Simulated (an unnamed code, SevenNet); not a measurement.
# Rock-salt LiCl, formation enthalpy

Reference value: -2.12 eV/atom (measured, 298 K, no zero-point or thermal correction; as tabulated in Zhang et al. (2018), doi:10.1038/s41524-018-0065-z).

**Question.** What do SevenNet-0, LDA, PBE, PBEsol, PBE-D3(BJ), PBE-D4, rVV10, r²SCAN, HSE06 give, and how far is each from the reference?

**Answer.** 
| level (code) | value (eV/atom) | difference (eV/atom) |
|---|---|---|
| SevenNet-0 (SevenNet) | -1.875 | +0.245 |
| LDA (unnamed code) | -2.036 | +0.084 |
| PBE (unnamed code) | -1.852 | +0.268 |
| PBEsol (unnamed code) | -1.886 | +0.234 |
| PBE-D3(BJ) (unnamed code) | -1.986 | +0.134 |
| PBE-D4 (unnamed code) | -1.957 | +0.163 |
| rVV10 (unnamed code) | -2.040 | +0.080 |
| r²SCAN (unnamed code) | -2.071 | +0.049 |
| HSE06 (unnamed code) | -1.945 | +0.175 |

Leaving aside SevenNet-0, which can be fitted to such values or carry a doubt: Of these levels r²SCAN (+0.049 eV/atom) comes nearest. PBE (+0.268 eV/atom) misses by most. Within 0.2 eV/atom: LDA, PBE-D3(BJ), PBE-D4, rVV10, r²SCAN, HSE06. The lowest first-principles rung that does so: DFT without exact exchange (LDA, PBE-D3(BJ), PBE-D4, rVV10, r²SCAN). All 8 levels lie above the reference.

The measured value isn't corrected to a static lattice, so vibrations enter the comparison.  SevenNet-0: a reference is a gas molecule, outside the model's training data. HSE06: hybrids on metals are sensitive to the k mesh and can open a false gap. Each level is taken at its own relaxed cell. The unnamed code's density-functional and Hartree–Fock values are scalar-relativistic unless marked +SOC, with PAW data made under PBE.

Machine-learned potentials (SevenNet-0) are trained on DFT data, which may include these solids.

Differences are worked out from the printed values.

The unnamed code is a first-principles code.
